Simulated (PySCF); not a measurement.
## `S`: ΔSCF against reference XPS values

Measured values to reproduce (core binding energies): S 1s of S1 2478.50 eV [5]; S 1s of S1 2478.50 eV [6]; S 1s of S1 2478.50 eV [7]; S 1s of S1 2478.58 eV [8]. Sources and the comparison follow the method.

Compound: H₂S.
Atom-mapped SMILES: `[SH2:1]`

Structure used (PBE0-D3(BJ)/def2-TZVP), in Å, numbered top down from 1:
```
atom  x, y, z in Å
S1    -0.0377    0.5570    0.0250
H2    -0.9772   -0.4002    0.0032
H3     0.9569   -0.3422    0.0024
```

Method used: delta-SCF UKS SCAN, pcX-3 on the ionised atom, pcseg-2 elsewhere, spin-free X2C (PySCF 2.14.0). Binding energies are ΔSCF values: E(core-ionised, relaxed orbitals) − E(ground state) at a fixed geometry, referred to the vacuum level.

```
atom           environment  level  this calculation (eV)  reference (eV)  difference (eV)  source
  S1  sulfur bonded to 2 H   S 1s                2478.24         2471.69            +6.55     [1]
  S1  sulfur bonded to 2 H   S 1s                2478.24         2471.69            +6.55     [2]
  S1  sulfur bonded to 2 H   S 1s                2478.24         2473.90            +4.34     [3]
  S1  sulfur bonded to 2 H   S 1s                2478.24         2478.40            -0.16     [4]
  S1  sulfur bonded to 2 H   S 1s                2478.24         2478.50            -0.26     [5]
  S1  sulfur bonded to 2 H   S 1s                2478.24         2478.50            -0.26     [6]
  S1  sulfur bonded to 2 H   S 1s                2478.24         2478.50            -0.26     [7]
  S1  sulfur bonded to 2 H   S 1s                2478.24         2478.58            -0.34     [8]
```

[1] computed, CVS-FCI/ACVTZ, gas; Reference energies for non-relativistic core ionization potentials, arXiv:2604.05920 Note: vertical, non-relativistic; basis ACVTZ (aug-cc-pCVXZ family as the paper defines it).
[2] computed, CVS-FCI/ACVQZ, gas; Reference energies for non-relativistic core ionization potentials, arXiv:2604.05920 Note: vertical, non-relativistic; basis ACVQZ (aug-cc-pCVXZ family as the paper defines it).
[3] computed, CVS-FCI/ACVDZ, gas; Reference energies for non-relativistic core ionization potentials, arXiv:2604.05920 Note: vertical, non-relativistic; basis ACVDZ (aug-cc-pCVXZ family as the paper defines it).
[4] computed, SFX2C-1e-ΔCCSD(T)/cc-pCVTZ-unc* + high-level relativistic corrections, gas; Zheng, Zhang, Jin, Southworth, Cheng, Phys. Chem. Chem. Phys. 2022, 24, 13587
[5] measured, gas; Cunha, Hait, Kang, Mao, Head-Gordon, J. Phys. Chem. Lett. 2022, 13, 3438 (arXiv:2111.08405)
[6] measured, gas; Reference energies for non-relativistic core ionization potentials, arXiv:2604.05920
[7] measured, gas; Zheng, Zhang, Jin, Southworth, Cheng, Phys. Chem. Chem. Phys. 2022, 24, 13587
[8] measured, gas; Besley, J. Chem. Theory Comput. 2021, 17, 3644 (DFT calculations of core-electron binding energies at the K-edge of heavier elements)

**Question.** How far is it from the measured entries?

**Answer.** Over the 2 different measured values (1 distinct line) the mean signed difference is -0.30 eV, the mean unsigned one 0.30 eV and the largest 0.34 eV; the computed references in the table aren't counted. The calculation is vertical and has no vibrational structure, and measured positions depend on the energy calibration.

Not every level is listed. Isolated species at its PBE0-D3(BJ)/def2-TZVP geometry, gas phase.

The PySCF run behind this (3 atoms in its input) took 7 s of wall time on one thread of Arm Neoverse N1, with a peak memory of 0.33 GiB. The host was shared with other jobs.
